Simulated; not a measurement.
Chalcopyrite CdSnP2, treated with LDA (plane waves, PAW).

Run with plane-wave cutoff 520 eV, 8×8×8 k mesh, Fermi–Dirac smearing 0.01 eV, scalar-relativistic PAW data made under PBE.

Shape and atoms are relaxed at each volume.

The direct gap at Γ against volume; x = 100 ln(V/24.373 Å³). One gap is withheld.

```
V (Å³/atom)      x  gap (eV)
-----------  -----  --------
23.398       -4.08         ?
23.885       -2.02     0.445
24.373        0.00     0.354
24.860        1.98     0.263
25.348        3.92     0.176
```

Q: Fit a straight line to the rows shown, give the volume deformation potential and predict the withheld gap.

A: Means of the 4 rows: x̄ = 0.970, ȳ = 0.3095 eV. Σ(x − x̄)(y − ȳ) = -0.8891 and Σ(x − x̄)² = 19.604, so the slope is -0.0454 eV per unit of x, and dE_g/d ln V = -4.5 eV. At x = -4.08: 0.3095 + (-0.0454) × (-4.08 − (0.970)) = 0.539 eV. The run gives 0.539 eV, 0.000 eV below the line.

Measured, for comparison: band gap 1.17 eV (temperature not stated, not corrected to a static lattice, direct or pseudo-direct at Γ; as tabulated in Ghosh et al. (2024), arXiv:2401.16805).

Spin–orbit coupling is not included.

Note: the relaxation could not lower the start's symmetry, so the cell can be a saddle point above a distorted one; the bulk modulus comes from volumes at which shape and atoms were relaxed.

The program is a code for electronic structure.
